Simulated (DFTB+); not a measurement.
DFTB+ input (SCC-DFTB): The folder sk holds the Slater-Koster set scc that CP2K ships.

```
Geometry = xyzFormat {
3

O      0.00702152     0.00134342     0.11666744
H     -0.04995842     0.75929218    -0.47415850
H     -0.00621371    -0.77003954    -0.45918106
}
Hamiltonian = DFTB {
  SCC = Yes
  SCCTolerance = 1e-8
  MaxSCCIterations = 300
  Charge = 0
  SlaterKosterFiles = Type2FileNames {
    Prefix = "sk/"
    Separator = ""
    Suffix = ".spl"
    LowerCaseTypeName = Yes
  }
  MaxAngularMomentum {
    H = "s"
    O = "p"
  }
  Filling = Fermi { Temperature [K] = 0 }
}
ParserOptions { ParserVersion = 14 }
```

Output:

```
|===============================================================================
|
|  DFTB+ development version
|
|  Copyright (C) 2006 - 2025  DFTB+ developers group
|
|===============================================================================
|
|  When publishing results obtained with DFTB+, please cite the following
|  reference:
|
|    Recent Developments in DFTB+, a Software Package for Efficient Atomistic
|    Quantum Mechanical Simulations, J. Phys. Chem. A 129, 5373−5390 (2025).
|    [https://doi.org/10.1021/acs.jpca.5c01146]
|
|  You should also cite additional publications crediting the parametrization
|  data you use. Please consult the documentation of the SK-files for the
|  references.
|
|===============================================================================

Reading input file 'dftb_in.hsd'
Parser version: 14

--------------------------------------------------------------------------------
Reading SK-files:
./sk/oo.spl
./sk/oh.spl
./sk/hh.spl
Done.

Processed input in HSD format written to 'dftb_pin.hsd'

Starting initialization...
--------------------------------------------------------------------------------
Mode:                        Static calculation
Self consistent charges:     Yes
SCC-tolerance:                 0.100000E-07
Max. scc iterations:                    300
Shell resolved Hubbard:      No
Spin polarisation:           No
Nr. of up electrons:             4.000000
Nr. of down electrons:           4.000000
Periodic boundaries:         No
Electronic solver:           Relatively robust
Mixer:                       Broyden mixer
Mixing parameter:                  0.200000
Nr. of chrg. vec. in memory:            300
Max. SCC-cycles:                        300
Electronic temperature:              0.100000E-07 H      0.272114E-06 eV
Initial charges:             Set automatically (system chrg:   0.000E+00)
Included shells:             O:  s, p
                             H:  s
Extra options:
                             Mulliken analysis

--------------------------------------------------------------------------------

***  Geometry step: 0

 iSCC Total electronic   Diff electronic      SCC error
    1   -0.41360852E+01    0.00000000E+00    0.75912082E+00
    2   -0.41414091E+01   -0.41360852E+01    0.54984241E+00
    3   -0.41474115E+01   -0.53239036E-02    0.57590874E-02
    4   -0.41474122E+01   -0.60023576E-02    0.59351643E-04
>> Charges saved for restart in charges.bin
    5   -0.41474122E+01   -0.67402075E-06    0.37430388E-08

Total Energy:                       -4.0718664291 H         -110.8011 eV
Extrapolated to 0K:                 -4.0718664291 H         -110.8011 eV
Total Mermin free energy:           -4.0718664291 H         -110.8011 eV
Force related energy:               -4.0718664291 H         -110.8011 eV

 Fermi distribution function

Calculation with static geometry

********************************************************************************
 iSCC Total electronic   Diff electronic      SCC error
    5   -0.41474122E+01   -0.67402075E-06    0.37430388E-08
********************************************************************************

 Total charge:    -0.00000000

 Atomic gross charges (e)
 Atom           Charge
    1      -0.54658024
    2       0.27329012
    3       0.27329012

Nr. of electrons (up):      8.00000000
Atom populations (up)
 Atom       Population
    1       6.54658024
    2       0.72670988
    3       0.72670988

l-shell populations (up)
 Atom Sh.   l       Population
    1   1   0       1.72570668
    1   2   1       4.82087356
    2   1   0       0.72670988
    3   1   0       0.72670988

Orbital populations (up)
 Atom Sh.   l   m       Population  Label
    1   1   0   0       1.72570668  s
    1   2   1  -1       1.15928434  p_y
    1   2   1   0       1.66349560  p_z
    1   2   1   1       1.99809362  p_x
    2   1   0   0       0.72670988  s
    3   1   0   0       0.72670988  s

Fermi level:                         0.0785733914 H            2.1381 eV
Band energy:                        -3.6016155457 H          -98.0049 eV
TS:                                  0.0000000000 H            0.0000 eV
Band free energy (E-TS):            -3.6016155457 H          -98.0049 eV
Extrapolated E(0K):                 -3.6016155457 H          -98.0049 eV
Input / Output electrons (q):      8.0000000000      8.0000000000

Energy H0:                          -4.1685703855 H         -113.4326 eV
Energy SCC:                          0.0211582205 H            0.5757 eV
Total Electronic energy:            -4.1474121650 H         -112.8568 eV
Repulsive energy:                    0.0755457359 H            2.0557 eV
Total energy:                       -4.0718664291 H         -110.8011 eV
Extrapolated to 0:                  -4.0718664291 H         -110.8011 eV
Total Mermin free energy:           -4.0718664291 H         -110.8011 eV
Force related energy:               -4.0718664291 H         -110.8011 eV

Non-constrained calculation

SCC converged

Dipole moment:   -0.03626216   -0.00693800   -0.60252137 au
Dipole moment:   -0.09216924   -0.01763465   -1.53145668 Debye
```
